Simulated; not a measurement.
Nb (bcc (W type)): measured values beside static-lattice DFT from the program (plane waves, PAW), each functional on its own relaxed cell.

Basis and source of the measured values:
- a, V: static lattice; 0 K; static lattice: zero-point anharmonic expansion removed; as given in Daniel Mejia-Rodriguez, S. B. Trickey, Physical review. B. (2018), arXiv:1807.09216

```
quantity     measured         LDA    PBE  PBE+D3(BJ)  PBEsol  r²SCAN  r²SCAN+D4
-----------  --------  ----------  -----  ----------  ------  ------  ---------
a (Å)           3.294  (withheld)  3.309       3.267   3.270   3.302      3.297
V (Å³/atom)     17.87  (withheld)  18.11       17.43   17.48   18.01      17.92
```

### Question
What belongs in the gaps?

### Answer

- a (Å), LDA: 3.248
- V (Å³/atom), LDA: 17.13

Errors where the measurement is reduced to the static lattice: a: LDA -1.4 %, PBE 0.5 %, PBE+D3(BJ) -0.8 %, PBEsol -0.7 %, r²SCAN 0.3 %, r²SCAN+D4 0.1 %; V: LDA -4.2 %, PBE 1.4 %, PBE+D3(BJ) -2.5 %, PBEsol -2.2 %, r²SCAN 0.8 %, r²SCAN+D4 0.3 %.

All cells were relaxed under the symmetry of their starts (and spin orders); stability against distortions was not tested throughout. Named crystals with no word on spin ran without spin polarisation. Scalar-relativistic: spin–orbit coupling is off unless named, which matters more the heavier the elements.

Potentials: the earlier of the program's two PAW sets. The files were generated under PBE; for other functionals the program regenerates the frozen cores, and for LDA and PBEsol the local potential too.

The program is a plane-wave DFT code.
